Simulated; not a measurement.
BP (zinc blende, space group No. 216), LDA (plane waves, PAW), all energies at zero smearing, with the estimated change up to a 700 eV cutoff added, with one set of potentials and settings (totals compare only within such a set). Cell of 2 atoms (1 B, 1 P): -876.639 eV.

| element | reference phase | E (eV/atom) |
|---|---|---|
| B | R-3m, 12 atoms in the cell | -149.7761 |
| P | Cmce, 4 atoms in the cell | -725.9590 |

Formation energy per atom, worked out: (-876.639 − 1×(-149.7761) − 1×(-725.9590))/2 = -0.452 eV/atom (-44 kJ per mol of atoms), at 0 K, without zero-point energy or fitted corrections.

Measured, for comparison: ΔH_f (eV/atom) -0.60 [room temperature; 298 K; as given in Amanda Wang, Ryan Kingsbury, Matthew McDermott et al., Scientific Reports (2021), doi:10.1038/s41598-021-94550-5] against -0.45. The calculation is for a static lattice.

Space group F-43m (zinc blende). Symmetry was held in the LDA relaxation. The references are the lowest solids computed at this level, not always the standard phases.

Potentials: the earlier of the program's two PAW sets. The files were generated under PBE; for other functionals the program regenerates the frozen cores, and for LDA and PBEsol the local potential too.
